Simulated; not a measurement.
# Al2NH (triplet): one geometry, many settings

Aim: run Al2NH (triplet) at one geometry under a spread of methods and options, and see what each costs and gives.

The runs use an electronic-structure code, Gaussian basis; the settings change from run to run.

20 further runs of the same task are left out: 2 for a mislabelled method, 8 that didn't finish, 10 set aside as unsound or not needed.

### 1 What is computed

The geometry is a PBE0/def2-TZVP stationary point (not a proven minimum).

4 atoms, charge 0, spin multiplicity 3.

Atoms are counted from 1 here; the program's logs count them from 0.

Bond lengths: Al1–Al2 2.591 Å, Al1–H4 1.603 Å, Al2–N3 1.750 Å. Angles: Al2–Al1–H4 120.6°, Al1–Al2–N3 159.8°.

### 2 HF/def2-SVP

The input, in.yaml:

```yaml
crystal:
  periodic: [false, false, false]
  atoms:
    - {symbol: Al, position_ang: [0.000000, -0.162621, 1.857018]}
    - {symbol: Al, position_ang: [0.000000, 0.205260, -0.708096]}
    - {symbol: N, position_ang: [0.000000, -0.160437, -2.419003]}
    - {symbol: H, position_ang: [0.000000, 1.088104, 2.859862]}
basis:
  gaussian: {orbitals: def2-SVP}
magnetization: {spin_polarized: false, initial_magnetization: 2}
hamiltonian: {xc: hf}
output: {orbitals: {seedname: orbitals}}
```

On the command line:

```sh
dft run in.yaml --threads 1 --pin off --events-out ev --progress --plain --max-ram 2393MiB
```

The log of the run, shortened:

```text
Functional definition: HF
  name "HF"
  cite "Fock, Z. Phys. 61, 126 (1930) doi:10.1007/BF01340294"
  parent pbe
[...]
509 factors; integrals over basis functions are off by at most 9.0e-4 eV
[...]
mean field -14653.63192880 eV, -538.5110407951 hartree, gradient 1.6e-6 eV, S^2 2.000000; 11 other end points of the search recorded, 0 dependent functions left out
reference -14653.63192880 eV, -538.5110407951 hartree; 18, 16 occupied and 37, 39 virtual orbitals, 509 factors
Total energy: -14653.63192880 eV, -538.5110407951 hartree
```

Run time: 4.1 s. Hardware: 1 thread of Arm Neoverse V1, shared host.

### 3 MRCISD+Q(relaxed)(4,7)/6-31G

Edit in.yaml of step 2 so:

```diff
@@ -8,5 +8,4 @@
 basis:
-  gaussian: {orbitals: def2-SVP}
+  gaussian: {orbitals: 6-31G}
 magnetization: {spin_polarized: false, initial_magnetization: 2}
-hamiltonian: {xc: hf}
-output: {orbitals: {seedname: orbitals}}
+correlation: {method: fic_mrcisd_q_relaxed, electrons: outside_noble_gas, active_space: {window: {electrons: 4, orbitals: 7}, states: [{multiplicity: 3, weights: [0.5, 1, 1]}, {multiplicity: 5, weights: [1]}]}}
```

Launched as before.

The log of the run, shortened:

```text
Functional definition: HF
  name "HF"
  cite "Fock, Z. Phys. 61, 126 (1930) doi:10.1007/BF01340294"
  parent pbe
[...]
768 factors; integrals over basis functions are off by at most 2.3e-7 eV
[...]
mean field -14657.25216370 eV, -538.6440819735 hartree, gradient 2.0e-6 eV, S^2 2.000000; 20 other end points of the search recorded, 0 dependent functions left out
reference -14657.25216370 eV, -538.6440819735 hartree; 18, 16 occupied and 19, 21 virtual orbitals, 768 factors
state -14658.39815542 eV, -538.6861963924 hartree
state -14658.38974253 eV, -538.6858872246 hartree
state -14657.36013757 eV, -538.6480499401 hartree
contracted CI cycle   1: correlation -0.00000000 eV, -0.0000000000 hartree, residual 1.32e1 eV
contracted CI cycle   2: correlation -3.27208447 eV, -0.1202468864 hartree, residual 3.29e0 eV
[...]
contracted CI cycle  10: correlation -3.44423271 eV, -0.1265732177 hartree, residual 1.68e-2 eV
contracted CI cycle  11: correlation -3.44424122 eV, -0.1265735303 hartree, residual 8.80e-3 eV
contracted CI cycle  12: correlation -3.44424382 eV, -0.1265736257 hartree, residual 5.31e-3 eV
contracted CI cycle  13: correlation -3.44424471 eV, -0.1265736584 hartree, residual 3.27e-3 eV
contracted CI cycle  14: correlation -3.44424507 eV, -0.1265736719 hartree, residual 1.99e-3 eV
contracted CI cycle  15: correlation -3.44424520 eV, -0.1265736766 hartree, residual 1.16e-3 eV
contracted CI cycle  16: correlation -3.44424524 eV, -0.1265736780 hartree, residual 6.65e-4 eV
state -14657.28723679 eV, -538.6453708860 hartree; corrected -14661.10948753 eV, -538.7858360099 hartree
an earlier search ended where averaged states of different weights were degenerate, so these states were given the mean of their weights and the orbitals were optimised with it; in the result, neighbours among these states lie up to 8.4e-3 eV apart
Total energy: -14661.70171706 eV, -538.8076000438 hartree
```

Wall time 17 s (1 thread of Arm Neoverse V1, shared host).

From the report: 225 determinants; active occupations (of the averaged states) 1.20, 1.13, 1.13, 0.38, 0.16, 0.01, 0.00.

### 4 NEVPT4(SD)(14,8)/STO-3G

The input, in.yaml:

```yaml
crystal:
  periodic: [false, false, false]
  atoms:
    - {symbol: Al, position_ang: [0.000000, -0.162621, 1.857018]}
    - {symbol: Al, position_ang: [0.000000, 0.205260, -0.708096]}
    - {symbol: N, position_ang: [0.000000, -0.160437, -2.419003]}
    - {symbol: H, position_ang: [0.000000, 1.088104, 2.859862]}
basis:
  gaussian: {orbitals: STO-3G}
magnetization: {spin_polarized: false, initial_magnetization: 2}
correlation: {method: fic_nevpt4_sd, electrons: all, active_space: {window: {electrons: 14, orbitals: 8}, states: [{multiplicity: 3, weights: [1, 1, 0.5, 0.5]}]}}
scf: {lower_state_search: light}
```

Same command.

The log of the run, shortened:

```text
Functional definition: HF
  name "HF"
  cite "Fock, Z. Phys. 61, 126 (1930) doi:10.1007/BF01340294"
  parent pbe
[...]
403 factors; integrals over basis functions are off by at most 3.0e-8 eV
[...]
mean field -14480.62914727 eV, -532.1533058391 hartree, gradient 8.6e-7 eV, S^2 2.000000; 19 other end points of the search recorded, 0 dependent functions left out
reference -14480.62914727 eV, -532.1533058391 hartree; 18, 16 occupied and 6, 8 virtual orbitals, 403 factors
state -14480.31928497 eV, -532.1419186098 hartree
state -14479.78944432 eV, -532.1224473251 hartree
state -14479.51724978 eV, -532.1124443600 hartree
state -14475.11978823 eV, -531.9508406289 hartree
state -14480.31928497 eV, -532.1419186098 hartree; corrected -14483.33730364 eV, -532.2528287501 hartree
state -14479.78944432 eV, -532.1224473251 hartree; corrected -14483.16895673 eV, -532.2466421155 hartree
state -14479.51724978 eV, -532.1124443600 hartree; corrected -14482.74849785 eV, -532.2311905365 hartree
state -14475.11978823 eV, -531.9508406289 hartree; corrected -14486.95907964 eV, -532.3859265633 hartree
WARN: 4 active orbitals are nearly empty or full. The corrections depend on them more than the energy does, and are more stable in an active space without them
WARN: the results are in doubt because the series of the state at -14475.11978823 eV, -531.9508406289 hartree diverges, with the sixth order 2.38 times the fourth; more orbitals belong in the active space
Total energy: -14483.78668304 eV, -532.2693431385 hartree
In doubt: the series of the state at -14475.11978823 eV, -531.9508406289 hartree diverges, with the sixth order 2.38 times the fourth; more orbitals belong in the active space
```

Run time: 7 s. Hardware: 1 thread of Arm Neoverse V1, shared host.

From the report: 14 determinants; active occupations (of the averaged states) 2.00, 2.00, 2.00, 2.00, 1.83, 1.50, 1.50, 1.17. The program marks this result as in doubt; its last lines say why.

### 5 NEVPT4(SD)(6,4)/6-31G

The input, in.yaml:

```yaml
crystal:
  periodic: [false, false, false]
  atoms:
    - {symbol: Al, position_ang: [0.000000, -0.162621, 1.857018]}
    - {symbol: Al, position_ang: [0.000000, 0.205260, -0.708096]}
    - {symbol: N, position_ang: [0.000000, -0.160437, -2.419003]}
    - {symbol: H, position_ang: [0.000000, 1.088104, 2.859862]}
basis:
  gaussian: {orbitals: 6-31G}
magnetization: {spin_polarized: false, initial_magnetization: 2}
correlation: {method: fic_nevpt4_sd, electrons: outside_noble_gas, active_space: {window: {electrons: 6, orbitals: 4}, states: [{multiplicity: 3, weights: [1, 1, 1, 0.5]}]}}
```

The command is unchanged.

The log of the run, shortened:

```text
Functional definition: HF
  name "HF"
  cite "Fock, Z. Phys. 61, 126 (1930) doi:10.1007/BF01340294"
  parent pbe
[...]
768 factors; integrals over basis functions are off by at most 2.3e-7 eV
[...]
mean field -14657.25216370 eV, -538.6440819735 hartree, gradient 2.0e-6 eV, S^2 2.000000; 20 other end points of the search recorded, 0 dependent functions left out
reference -14657.25216370 eV, -538.6440819735 hartree; 18, 16 occupied and 19, 21 virtual orbitals, 768 factors
state -14657.04606294 eV, -538.6365079105 hartree
state -14656.60310976 eV, -538.6202296813 hartree
state -14656.27854357 eV, -538.6083020937 hartree
state -14653.64939109 eV, -538.5116825222 hartree
state -14657.04606294 eV, -538.6365079105 hartree; corrected -14661.37691104 eV, -538.7956636426 hartree
state -14656.60310976 eV, -538.6202296813 hartree; corrected -14661.34212701 eV, -538.7943853529 hartree
[...]
state -14656.68842974 eV, -538.6233651327 hartree; corrected -14661.99830102 eV, -538.8184993030 hartree
state -14655.90240825 eV, -538.5944793756 hartree; corrected -14661.39021260 eV, -538.7961524658 hartree
state -14653.90021373 eV, -538.5209000843 hartree; corrected -14662.17306603 eV, -538.8249217987 hartree
state -14656.78762573 eV, -538.6270105181 hartree; corrected -14662.09982675 eV, -538.8222303048 hartree
state -14656.68842974 eV, -538.6233651327 hartree; corrected -14661.99830102 eV, -538.8184993030 hartree
state -14655.90240825 eV, -538.5944793756 hartree; corrected -14661.39021260 eV, -538.7961524658 hartree
state -14653.90021373 eV, -538.5209000843 hartree; corrected -14662.17306603 eV, -538.8249217987 hartree
the orbitals are reached from a further start. From the first start the search ends at -14656.21492329 eV, -538.6059640915 hartree
WARN: the results are in doubt because another end's mean lies 0.121 eV lower
Total energy: -14661.87853525 eV, -538.8140979923 hartree
In doubt: another end's mean lies 0.121 eV lower
```

Wall time 9 s (1 thread of Arm Neoverse V1, shared host).

From the report: 10 determinants; active occupations (of the averaged states) 1.71, 1.57, 1.57, 1.14. The program marks this result as in doubt; its last lines say why.

### 6 CISD/6-31G

Edit in.yaml of step 5 so:

```diff
@@ -10,2 +10,4 @@
 magnetization: {spin_polarized: false, initial_magnetization: 2}
-correlation: {method: fic_nevpt4_sd, electrons: outside_noble_gas, active_space: {window: {electrons: 6, orbitals: 4}, states: [{multiplicity: 3, weights: [1, 1, 1, 0.5]}]}}
+hamiltonian: {pseudopotentials: {relativity: scalar}}
+correlation: {active_space: {ras: {orbitals: [5, 2, 19], electrons: 12, max_holes: 2, max_particles: 2}, fixed_orbitals: true}}
+output: {forces: true}
```

The command is unchanged.

The log of the run, shortened:

```text
Functional definition: HF
  name "HF"
  cite "Fock, Z. Phys. 61, 126 (1930) doi:10.1007/BF01340294"
  parent pbe
[...]
440 factors; integrals over basis functions are off by at most 1.5e-4 eV
[...]
mean field -14679.58797872 eV, -539.4649080359 hartree, gradient 1.9e-6 eV, S^2 2.000000; 20 other end points of the search recorded, 0 dependent functions left out
reference -14679.58797872 eV, -539.4649080359 hartree; 18, 16 occupied and 19, 21 virtual orbitals, 440 factors
state -14683.56414126 eV, -539.6110293141 hartree
[...]
Total energy: -14683.56414126 eV, -539.6110293141 hartree
Relativity: scalar
Atom 0 at     0.000000    -0.162621     1.857018 Å, force     0.000000    -0.843885     0.076331 eV/Å
Atom 1 at     0.000000     0.205260    -0.708096 Å, force    -0.000000     1.507228     3.670454 eV/Å
Atom 2 at     0.000000    -0.160437    -2.419003 Å, force     0.000000    -1.162361    -3.956948 eV/Å
Atom 3 at     0.000000     1.088104     2.859862 Å, force     0.000000     0.499018     0.210164 eV/Å
Dipole moment:     0.000000    -0.158077     0.536139 e Å
```

It took 7 s on 1 thread of Arm Neoverse V1, shared host.

From the report: 41,720 determinants.

### 7 NEVPT2(2,9)/6-31G

Edit in.yaml of step 6 so:

```diff
@@ -11,3 +11,3 @@
 hamiltonian: {pseudopotentials: {relativity: scalar}}
-correlation: {active_space: {ras: {orbitals: [5, 2, 19], electrons: 12, max_holes: 2, max_particles: 2}, fixed_orbitals: true}}
+correlation: {method: sc_nevpt2, electrons: outside_noble_gas, active_space: {window: {electrons: 2, orbitals: 9}, states: [{multiplicity: 3, weights: [1, 1, 1, 0.5]}]}}
 output: {forces: true}
```

Launched as before.

The log of the run, shortened:

```text
Functional definition: HF
  name "HF"
  cite "Fock, Z. Phys. 61, 126 (1930) doi:10.1007/BF01340294"
  parent pbe
[...]
768 factors; integrals over basis functions are off by at most 2.3e-7 eV
[...]
mean field -14679.58817982 eV, -539.4649154260 hartree, gradient 2.0e-6 eV, S^2 2.000000; 20 other end points of the search recorded, 0 dependent functions left out
reference -14679.58817982 eV, -539.4649154260 hartree; 18, 16 occupied and 19, 21 virtual orbitals, 768 factors
state -14678.91160428 eV, -539.4400517337 hartree
state -14677.38926781 eV, -539.3841069002 hartree
state -14676.23721565 eV, -539.3417697643 hartree
state -14675.00848651 eV, -539.2966148014 hartree
state -14678.91160428 eV, -539.4400517337 hartree; corrected -14684.07545103 eV, -539.6298196014 hartree
state -14677.38926781 eV, -539.3841069002 hartree; corrected -14682.53866500 eV, -539.5733437568 hartree
state -14676.23721565 eV, -539.3417697643 hartree; corrected -14680.49985435 eV, -539.4984188473 hartree
state -14675.00848651 eV, -539.2966148014 hartree; corrected -14679.46856222 eV, -539.4605195602 hartree
WARN: 1 active orbitals are nearly empty or full. The corrections depend on them more than the energy does, and are more stable in an active space without them
[...]
Total energy: -14681.95664328 eV, -539.5519548530 hartree
Relativity: scalar
Atom 0 at     0.000000    -0.162621     1.857018 Å, force     0.000000     0.132838    -0.567905 eV/Å
Atom 1 at     0.000000     0.205260    -0.708096 Å, force     0.000000     0.767610     3.574224 eV/Å
Atom 2 at     0.000000    -0.160437    -2.419003 Å, force    -0.000000    -0.869844    -3.335864 eV/Å
Atom 3 at     0.000000     1.088104     2.859862 Å, force    -0.000000    -0.030604     0.329545 eV/Å
Dipole moment:     0.000000    -0.063713     0.695347 e Å
```

Wall time 43 s (1 thread of Arm Neoverse V1, shared host).

From the report: 45 determinants; active occupations (of the averaged states) 0.70, 0.56, 0.52, 0.16, 0.05, 0.00, 0.00, 0.00, 0.00. The report marks this result as in doubt.

### 8 BCCD on ROHF/STO-3G

The input, in.yaml:

```yaml
crystal:
  periodic: [false, false, false]
  atoms:
    - {symbol: Al, position_ang: [0.000000, -0.162621, 1.857018]}
    - {symbol: Al, position_ang: [0.000000, 0.205260, -0.708096]}
    - {symbol: N, position_ang: [0.000000, -0.160437, -2.419003]}
    - {symbol: H, position_ang: [0.000000, 1.088104, 2.859862]}
basis:
  gaussian: {orbitals: STO-3G}
magnetization: {spin_polarized: false, initial_magnetization: 2}
correlation: {method: bccd, electrons: all, diis_vectors: 1}
scf: {omitted_lower_state_checks: [cluster_reference]}
```

Same command.

The log of the run, shortened:

```text
Functional definition: HF
  name "HF"
  cite "Fock, Z. Phys. 61, 126 (1930) doi:10.1007/BF01340294"
  parent pbe
[...]
262 factors; integrals over basis functions are off by at most 1.5e-4 eV
[...]
mean field -14480.62902806 eV, -532.1533014584 hartree, gradient 1.7e-6 eV, S^2 2.000000; 19 other end points of the search recorded, 0 dependent functions left out
reference -14480.62902806 eV, -532.1533014584 hartree; 18, 16 occupied and 6, 8 virtual orbitals, 262 factors
second order -2.06136629 eV of doubles, -0.04398444 eV of singles
cycle   1  -2.63988427 eV  change   -5.3e-1 eV  update   9.9e-2
[...]
cycle 157  -3.38213230 eV  change    2.4e-6 eV  update   8.2e-6
WARN: the results are in doubt because among natural orbitals full CI differs from the method by -0.165 eV
Total energy: -14484.01116037 eV, -532.2775925281 hartree
In doubt: among natural orbitals full CI differs from the method by -0.165 eV
Checks for a lower state left out: cluster_reference
```

Run time: 5.5 s. Hardware: 1 thread of Arm Neoverse V1, shared host.

From the report: correlation -3.3821 eV; largest double amplitude 0.11. Mind the lines of doubt at the end of the log.

### 9 HF/cc-pVDZ

Edit in.yaml of step 8 so:

```diff
@@ -8,5 +8,5 @@
 basis:
-  gaussian: {orbitals: STO-3G}
+  gaussian: {orbitals: cc-pVDZ}
 magnetization: {spin_polarized: false, initial_magnetization: 2}
-correlation: {method: bccd, electrons: all, diis_vectors: 1}
-scf: {omitted_lower_state_checks: [cluster_reference]}
+hamiltonian: {xc: hf}
+output: {orbitals: {seedname: orbitals}}
```

Launched as before.

The log of the run, shortened:

```text
Functional definition: HF
  name "HF"
  cite "Fock, Z. Phys. 61, 126 (1930) doi:10.1007/BF01340294"
  parent pbe
[...]
542 factors; integrals over basis functions are off by at most 1.1e-3 eV
[...]
mean field -14659.37901950 eV, -538.7222424828 hartree, gradient 2.5e-6 eV, S^2 2.000000; 9 other end points of the search recorded, 0 dependent functions left out
reference -14659.37901950 eV, -538.7222424828 hartree; 18, 16 occupied and 37, 39 virtual orbitals, 542 factors
Total energy: -14659.37901950 eV, -538.7222424828 hartree
```

Wall time 4.2 s (1 thread of Arm Neoverse V1, shared host).

### 10 HF/6-31G*

Edit in.yaml of step 9 so:

```diff
@@ -8,5 +8,6 @@
 basis:
-  gaussian: {orbitals: cc-pVDZ}
+  gaussian: {orbitals: "6-31G*"}
 magnetization: {spin_polarized: false, initial_magnetization: 2}
 hamiltonian: {xc: hf}
+accuracy: high
 output: {orbitals: {seedname: orbitals}}
```

The command is unchanged.

The log of the run, shortened:

```text
Functional definition: HF
  name "HF"
  cite "Fock, Z. Phys. 61, 126 (1930) doi:10.1007/BF01340294"
  parent pbe
[...]
1016 factors; integrals over basis functions are off by at most 3.7e-9 eV
[...]
mean field -14658.52021715 eV, -538.6906820784 hartree, gradient 2.8e-8 eV, S^2 2.000000; 9 other end points of the search recorded, 0 dependent functions left out
reference -14658.52021715 eV, -538.6906820784 hartree; 18, 16 occupied and 37, 39 virtual orbitals, 1016 factors
Total energy: -14658.52021715 eV, -538.6906820784 hartree
```

It took 6 s on 1 thread of Arm Neoverse V1, shared host.

### 11 The runs in one table

 † marks a result that the program doubts.

| level | correlated | functions | energy (eV) | time |
| --- | --- | --- | --- | --- |
| HF/def2-SVP |  | 55 | -14653.6319 | 4.1 s |
| MRCISD+Q(relaxed)(4,7)/6-31G (mean of several states) | outside noble gas | 37 | -14661.7017 | 17 s |
| NEVPT4(SD)(14,8)/STO-3G (mean of several states) † | all | 24 | -14483.7867 | 7 s |
| NEVPT4(SD)(6,4)/6-31G (mean of several states) † | outside noble gas | 37 | -14661.8785 | 9 s |
| CISD/6-31G (relativity set) | valence | 37 | -14683.5641 | 7 s |
| NEVPT2(2,9)/6-31G (mean of several states, relativity set) † | outside noble gas | 37 | -14681.9566 | 43 s |
| BCCD on ROHF/STO-3G † | all | 24 | -14484.0112 | 5.5 s |
| HF/cc-pVDZ |  | 55 | -14659.3790 | 4.2 s |
| HF/6-31G* |  | 55 | -14658.5202 | 6 s |

### 12 Results

| quantity | value |
| --- | --- |
| runs | 9 |
| quickest | HF/def2-SVP, 4.1 s |
| slowest | NEVPT2(2,9)/6-31G (mean of several states, relativity set) †, 43 s |

What this shows: Total energies in different bases, with other cores or another treatment of relativity can't be set against each other. NEVPT2(2,9)/6-31G (mean of several states, relativity set) † took 10 times as long as HF/def2-SVP; the jobs differ in more than the method.
